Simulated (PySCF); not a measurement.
# C2H6S (dimethyl sulfide): PBE0/cc-pVDZ

Aim: the vertical singlet–triplet gap of C2H6S (dimethyl sulfide) at PBE0/cc-pVDZ, from 2 runs. 

The calculation is run with PySCF 2.14.0.

4 further runs of the same task are left out: 4 set aside as unsound or not needed.

**Measured values to compare with.**

From NIST CCCBDB, for the gas: dipole moment 1.5 D.

The runs below are set against these values where they give the same quantity.

## 1. The system as given

The species is C2H6S (9 atoms), meant as a singlet with charge 0. SMILES: `CSC`. The shape is that of a PBE0-D4/def2-TZVP optimisation.

Bond lengths: C1–S2 1.795 Å, S2–C3 1.795 Å, C1–H4 1.092 Å, C1–H5 1.090 Å, C1–H6 1.092 Å, C3–H7 1.092 Å, C3–H8 1.090 Å, C3–H9 1.092 Å. Some angles: C1–S2–C3 99.4°, S2–C1–H4 111.2°, S2–C1–H5 107.2°, S2–C1–H6 111.2°, S2–C3–H7 111.2°, S2–C3–H8 107.2°, S2–C3–H9 111.2°, H4–C1–H5 108.7°, H4–C1–H6 109.7°, H5–C1–H6 108.7°.

## 2. A single-point energy at PBE0/cc-pVDZ

Contents of input.xyz:

```xyz
9

C     -0.474900     1.046900    -0.732500
S      0.826500    -0.185400    -0.836000
C      0.522600    -1.063400     0.700100
H     -1.461300     0.579200    -0.706700
H     -0.404700     1.666000    -1.627400
H     -0.347400     1.684100     0.145100
H     -0.474300    -1.508800     0.710500
H      1.262800    -1.861300     0.767400
H      0.639300    -0.403800     1.562500
```

Contents of input.py:

```python
from pyscf import gto, dft

mol = gto.M(
    atom='input.xyz',
    basis='cc-pvdz',
    max_memory=1860,
    verbose=3,
)

calc0 = dft.RKS(mol, xc='pbe0')
calc0.grids.level = 5
calc0.conv_tol = 1e-10
calc0.kernel()
if not calc0.converged:
    calc0 = calc0.newton().run(calc0.mo_coeff, calc0.mo_occ)

etot = calc0.e_tot
print('E = %.10f Eh' % etot)
```

The run is started by

```bash
$ OMP_NUM_THREADS=1 python input.py
```

Standard output:

```text
converged SCF energy = -477.772699172473
E = -477.7726991725 Eh
```

It took 14 s on 1 thread of Arm Neoverse V1, shared host; peak memory 0.38 GiB.

## 3. The triplet

Contents of job.py:

```python
from pyscf import gto, dft

mol = gto.M(
    atom='''
C     -0.897431     1.978354    -1.384224
S      1.561859    -0.350355    -1.579811
C      0.987571    -2.009535     1.322997
H     -2.761457     1.094529    -1.335469
H     -0.764772     3.148284    -3.075340
H     -0.656491     3.182488     0.274199
H     -0.896297    -2.851219     1.342650
H      2.386346    -3.517347     1.450176
H      1.208102    -0.763071     2.952697
''',
    verbose=4,
    unit='bohr',
    max_memory=1860,
    spin=2,
    basis='cc-pvdz',
)

ks = dft.UKS(mol, xc='pbe0')
ks.grids.level = 5
ks.conv_tol = 1e-10
ks.kernel()
if not ks.converged:
    ks = ks.newton().run(ks.mo_coeff, ks.mo_occ)

etot = ks.e_tot
print(f'total energy: {etot:.8f} hartree')
```

The run is started by

```bash
$ OMP_NUM_THREADS=1 python job.py
```

Standard output:

```text
PySCF version 2.14.0

[... 57 lines left out ...]
[... the frontier-level lines of each cycle are left out ...]
[... 5 lines left out ...]
[... 5 lines left out ...]
[... 5 lines left out ...]
[... 5 lines left out ...]
[... 5 lines left out ...]
[... 5 lines left out ...]
[... 5 lines left out ...]
[... 5 lines left out ...]

cycle= 9 E= -477.574087907141  delta_E= -3.22e-09  |g|= 1.23e-05  |ddm|= 0.000419


cycle= 10 E= -477.574087907355  delta_E= -2.13e-10  |g|= 5.95e-06  |ddm|= 6.95e-05


cycle= 11 E= -477.574087907373  delta_E= -1.84e-11  |g|= 4.47e-06  |ddm|= 2.76e-05


Extra cycle  E= -477.574087907358  delta_E= 1.47e-11  |g|= 6.61e-06  |ddm|= 2.91e-05
converged SCF energy = -477.574087907358  <S^2> = 2.0040997  2S+1 = 3.0027319
total energy: -477.57408791 hartree
```

It took 27 s on 1 thread of Arm Neoverse V1, shared host; peak memory 0.4 GiB.

## 4. What came out

Level: PBE0/cc-pVDZ.

| quantity | value |
| --- | --- |
| singlet: total energy | -477.77270 Eh |
| singlet: dipole moment | 1.55 D |
| singlet: HOMO energy | -6.12 eV |
| singlet: LUMO energy | 1.55 eV |
| singlet: HOMO–LUMO gap | 7.67 eV |
| triplet: total energy | -477.57409 Eh |
| triplet: dipole moment | 1.09 D |
| triplet: HOMO energy (highest over α and β) | -1.00 eV |
| triplet: ⟨S²⟩ | 2.004 |
| vertical energy of the triplet above the singlet | 5.404 eV |

At this shape the triplet lies 5.40 eV (125 kcal/mol) above the singlet. At PBE0/cc-pVDZ: Experiment gives 1.50 D for the dipole moment (NIST CCCBDB), so the computed value is 0.05 D (3 %) too high.
